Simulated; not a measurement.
# BSiHO (triplet): one geometry, many settings at a displaced geometry (v2), part 2 of 2

Gaussian basis; the settings change from run to run. Earlier steps stand in the parts before.

### 8 HF/cc-pVDZ

File in.yaml:

```yaml
crystal:
  periodic: [false, false, false]
  atoms:
    - {symbol: B, position_ang: [0.064568, 0.023749, 0.975116]}
    - {symbol: Si, position_ang: [-0.100306, 0.032123, -0.812890]}
    - {symbol: O, position_ang: [-0.023685, -0.000301, -2.334170]}
    - {symbol: H, position_ang: [0.059423, -0.055571, 2.171944]}
basis:
  gaussian: {orbitals: cc-pVDZ}
magnetization: {spin_polarized: true, initial_magnetization: 2}
hamiltonian: {xc: hf}
accuracy: high
output: {forces: true, orbitals: {seedname: orbitals}}
```

On the command line:

```bash
$ dft run in.yaml --threads 1 --pin off --events-out ev --progress --plain --max-ram 2393MiB
```

The log of the run:

```text
Functional definition: HF
  name "HF"
  cite "Fock, Z. Phys. 61, 126 (1930) doi:10.1007/BF01340294"
  parent pbe
  exchange = exact_x
  correlation = 0
993 factors; integrals over basis functions are off by at most 3.5e-9 eV
mean field evaluation 1: about -10579.3046 eV, gradient 3.0e1 eV
mean field evaluation 2: about -10579.3600 eV, gradient 3.0e1 eV
mean field evaluation 4: about -10583.7916 eV, gradient 2.9e0 eV
mean field evaluation 8: about -10583.9001 eV, gradient 3.7e-1 eV
mean field evaluation 16: about -10583.9049 eV, gradient 3.8e-6 eV
mean field evaluation 32: about -10580.5480 eV, gradient 1.9e0 eV
mean field evaluation 64: about -10573.4764 eV, gradient 3.1e1 eV
mean field -10583.90494532 eV, -388.9513327122 hartree, gradient 9.7e-8 eV, S^2 2.025405; 0 other end points of the search recorded, 0 dependent functions left out
the calculation of the forces begins
reference -10583.90494532 eV, -388.9513327122 hartree; 15, 13 occupied and 36, 38 virtual orbitals, 993 factors
Total energy: -10583.90494532 eV, -388.9513327122 hartree
Atom 0 at     0.064568     0.023749     0.975116 Å, force     0.090785    -0.024397     0.642530 eV/Å
Atom 1 at    -0.100306     0.032123    -0.812890 Å, force     0.210021    -0.152567    -0.906996 eV/Å
Atom 2 at    -0.023685    -0.000301    -2.334170 Å, force    -0.180318     0.103376     0.856442 eV/Å
Atom 3 at     0.059423    -0.055571     2.171944 Å, force    -0.120488     0.073588    -0.591976 eV/Å
Dipole moment:    -0.072203     0.024037     0.575340 e Å
```

It took 1.3 s on 1 thread of Arm Neoverse V2, shared host.

From the report: ⟨S²⟩ of the determinant 2.025 (pure triplet: 2.00).

### 9 CCSD(T)/cc-pVDZ

File in.yaml:

```yaml
crystal:
  periodic: [false, false, false]
  atoms:
    - {symbol: B, position_ang: [0.064568, 0.023749, 0.975116]}
    - {symbol: Si, position_ang: [-0.100306, 0.032123, -0.812890]}
    - {symbol: O, position_ang: [-0.023685, -0.000301, -2.334170]}
    - {symbol: H, position_ang: [0.059423, -0.055571, 2.171944]}
basis:
  gaussian: {orbitals: cc-pVDZ, point_charges: [{charge: -1.00, position_ang: [4.089, 0.655, 0.467]}]}
magnetization: {spin_polarized: false, initial_magnetization: 2}
hamiltonian: {xc: {name: r2SCAN}}
correlation: {method: ccsd_t, electrons: outside_noble_gas}
output: {forces: true}
```

Launched as before.

The log of the run:

```text
Functional definition: r2SCAN
  name "r2SCAN"
  cite "Furness, Kaplan, Ning, Perdew & Sun, J. Phys. Chem. Lett. 11, 8208 (2020) doi:10.1021/acs.jpclett.0c02405"
  cite "Furness, Kaplan, Ning, Perdew & Sun, J. Phys. Chem. Lett. 11, 9248 (2020) doi:10.1021/acs.jpclett.0c03077"
  parent r2scan
  parameter k0 = 0.174
  parameter k1 = 0.065
  parameter a1 = 4.9479
  exchange = r2scan_x(k0 = k0, k1 = k1, a1 = a1)
  correlation = r2scan_c
489 factors; integrals over basis functions are off by at most 1.1e-3 eV
mean field evaluation 1: about -10604.3306 eV, gradient 6.0e1 eV
mean field evaluation 2: about -10604.3290 eV, gradient 6.0e1 eV
mean field evaluation 4: about -10603.5849 eV, gradient 3.9e1 eV
mean field evaluation 8: about -10611.8403 eV, gradient 1.1e0 eV
mean field evaluation 16: about -10611.8407 eV, gradient 8.3e-5 eV
mean field evaluation 32: about -10558.0094 eV, gradient 7.5e1 eV
mean field -10611.84071132 eV, -389.9779531771 hartree, gradient 7.4e-6 eV, S^2 2.000000; 2 other end points of the search recorded, 0 dependent functions left out
mean field evaluation 64: about -10584.1128 eV, gradient 7.3e-1 eV
7 core orbitals not correlated: weight in the atoms' cores, before any rotation towards them, 1.000 or more for the frozen orbitals, at most 0.000 for the correlated occupied ones
reference -10583.38779926 eV, -388.9323279450 hartree; 8, 6 occupied and 36, 38 virtual orbitals, 489 factors
second order -9.89489150 eV of doubles, -0.51307088 eV of singles
cycle   1  -9.36061759 eV  change     1.0e0 eV  update   1.9e-1
cycle   2  -9.96122706 eV  change   -6.0e-1 eV  update   1.2e-1
cycle   3  -10.08281099 eV  change   -1.2e-1 eV  update   1.7e-2
cycle   4  -10.09664328 eV  change   -1.4e-2 eV  update   6.3e-3
cycle   5  -10.09724640 eV  change   -6.0e-4 eV  update   2.5e-3
cycle   6  -10.09781215 eV  change   -5.7e-4 eV  update   1.3e-3
cycle   7  -10.09707688 eV  change    7.4e-4 eV  update   6.8e-4
cycle   8  -10.09700500 eV  change    7.2e-5 eV  update   3.0e-4
cycle   9  -10.09722403 eV  change   -2.2e-4 eV  update   1.5e-4
cycle  10  -10.09715030 eV  change    7.4e-5 eV  update   7.7e-5
cycle  11  -10.09710741 eV  change    4.3e-5 eV  update   3.4e-5
cycle  12  -10.09713576 eV  change   -2.8e-5 eV  update   1.7e-5
cycle  13  -10.09712549 eV  change    1.0e-5 eV  update   9.8e-6
cycle  14  -10.09712489 eV  change    6.1e-7 eV  update   4.9e-6
cycle  15  -10.09713091 eV  change   -6.0e-6 eV  update   2.2e-6
cycle  16  -10.09712935 eV  change    1.6e-6 eV  update   8.7e-7
perturbative correction -0.47324497 eV, -0.0173914318 hartree
the calculation of the forces begins
Total energy: -10593.95817358 eV, -389.3207820362 hartree
Atom 0 at     0.064568     0.023749     0.975116 Å, force     0.099473    -0.025748     1.039589 eV/Å
Atom 1 at    -0.100306     0.032123    -0.812890 Å, force     0.334050    -0.004159     1.245850 eV/Å
Atom 2 at    -0.023685    -0.000301    -2.334170 Å, force    -0.184572    -0.000451    -2.025303 eV/Å
Atom 3 at     0.059423    -0.055571     2.171944 Å, force    -0.119190     0.046684    -0.250739 eV/Å
Dipole moment:     0.132856     0.045148     0.452901 e Å
```

Run time: 12 s. Hardware: 1 thread of Arm Neoverse V2, shared host.

From the report: correlation -10.5704 eV; T1 0.019; largest double amplitude 0.05. The orbitals are Kohn-Sham ones, so correlation energy and T1 don't compare with those on Hartree-Fock orbitals.

### 10 NEVPT4(SD)(12,8)/STO-3G

File in.yaml:

```yaml
crystal:
  periodic: [false, false, false]
  atoms:
    - {symbol: B, position_ang: [0.064568, 0.023749, 0.975116]}
    - {symbol: Si, position_ang: [-0.100306, 0.032123, -0.812890]}
    - {symbol: O, position_ang: [-0.023685, -0.000301, -2.334170]}
    - {symbol: H, position_ang: [0.059423, -0.055571, 2.171944]}
basis:
  gaussian: {orbitals: STO-3G}
magnetization: {spin_polarized: false, initial_magnetization: 2}
correlation: {method: fic_nevpt4_sd, electrons: all, active_space: {window: {electrons: 12, orbitals: 8}}}
```

Same command.

The log of the run:

```text
Functional definition: HF
  name "HF"
  cite "Fock, Z. Phys. 61, 126 (1930) doi:10.1007/BF01340294"
  parent pbe
  exchange = exact_x
  correlation = 0
243 factors; integrals over basis functions are off by at most 2.9e-5 eV
mean field evaluation 1: about -10448.1133 eV, gradient 3.2e1 eV
mean field evaluation 2: about -10448.1338 eV, gradient 3.2e1 eV
mean field evaluation 4: about -10453.2860 eV, gradient 5.9e0 eV
mean field evaluation 8: about -10453.6976 eV, gradient 1.5e-1 eV
mean field evaluation 16: about -10453.3540 eV, gradient 2.4e0 eV
mean field evaluation 32: about -10448.0853 eV, gradient 9.8e0 eV
mean field evaluation 64: about -10453.6952 eV, gradient 2.6e-1 eV
mean field -10453.69592283 eV, -384.1662393943 hartree, gradient 1.6e-6 eV, S^2 2.000000; 7 other end points of the search recorded, 0 dependent functions left out
reference -10453.69592283 eV, -384.1662393943 hartree; 15, 13 occupied and 5, 7 virtual orbitals, 243 factors
state -10455.17533628 eV, -384.2206068361 hartree
state -10455.17533628 eV, -384.2206068361 hartree; corrected -10458.82240888 eV, -384.3546342818 hartree
state -10454.36625752 eV, -384.1908737399 hartree
state -10454.36625752 eV, -384.1908737399 hartree; corrected -10458.65787401 eV, -384.3485877370 hartree
state -10455.17533628 eV, -384.2206068361 hartree; corrected -10458.82240888 eV, -384.3546342818 hartree
Total energy: -10458.82240888 eV, -384.3546342818 hartree
```

Run time: 3.7 s. Hardware: 1 thread of Arm Neoverse V2, shared host; peak memory 0.26 GiB.

From the report: 784 determinants; active occupations 2.00, 2.00, 1.99, 1.95, 1.89, 1.05, 1.02, 0.11.

### 11 The runs in one table

Where basis and cores are those of an earlier UCCSDT(Q)/cc-pVDZ run (-10593.9171 eV), and the state is the same kind, the miss against it is given.

```csv
level,correlated,functions,energy (eV),from UCCSDT(Q) (meV),time
"MRCISD+Q(relaxed)(4,4)/STO-3G (lowest root of an average)",outside noble gas,20,-10459.1777,,0.81 s
HF/def2-SVP,,51,-10578.9459,,1.4 s
"NEVPT2(6,5)/STO-3G (mean of several states, relativity set)",outside noble gas,20,-10470.5178,,0.93 s
CCSD on ROHF/6-31G*,outside noble gas,51,-10592.4221,,3.3 s
BCCD(T)/6-31G (on PBE0 orbitals),all,33,-10587.5549,,8.5 s
MP2 on ROHF/cc-pVDZ (beside a point charge),outside noble gas,51,-10592.9159,,0.63 s
HF/cc-pVDZ,,51,-10583.9049,10012.2,1.3 s
"CCSD(T)/cc-pVDZ (beside a point charge, on r2SCAN orbitals)",outside noble gas,51,-10593.9582,,12 s
"NEVPT4(SD)(12,8)/STO-3G",all,20,-10458.8224,,3.7 s
```

### 12 Results

This closing draws on all 2 parts.

```
quantity                                                              value
    runs                                                                  9
quickest                MP2 on ROHF/cc-pVDZ (beside a point charge), 0.63 s
 slowest  CCSD(T)/cc-pVDZ (beside a point charge, on r2SCAN orbitals), 12 s
```

Total energies in different bases, with other cores or another treatment of relativity can't be set against each other. CCSD(T)/cc-pVDZ (beside a point charge, on r2SCAN orbitals) took 18 times as long as MP2 on ROHF/cc-pVDZ (beside a point charge); the jobs differ in more than the method. Hartree-Fock, CASSCF and CASCI lack dynamic correlation by design.
